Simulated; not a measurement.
SrVO3 (cubic perovskite): measured values beside static-lattice DFT from the program (plane waves, PAW), each functional on its own relaxed cell.

Basis and source of the measured values:
- a, V: temperature not stated; as given in Samuel D. Marks, Lin Lin, Peng Zuo et al., Physical Review Materials (2021), arXiv:2103.05797

```csv
quantity,measured,HSE06,PBE,r²SCAN
a (Å),3.842,3.825,3.858,3.840
V (Å³/atom),11.34,11.20,11.48,11.33
```

Where the basis is not the static lattice, differences also hold thermal and zero-point effects, which the calculations leave out.

Spin orders computed, not proven ground states: SrVO3, cubic perovskite with HSE06 ferromagnetic; SrVO3, cubic perovskite with r²SCAN ferromagnetic. Began spin-polarised and lost the moments: SrVO3, cubic perovskite with PBE. All cells were relaxed under the symmetry of their starts (and spin orders); stability against distortions was not tested throughout. No Hubbard U is applied. Scalar-relativistic: spin–orbit coupling is off unless named, which matters more the heavier the elements.

Potentials: the later of the program's two PAW sets.

The program is a plane-wave DFT code.
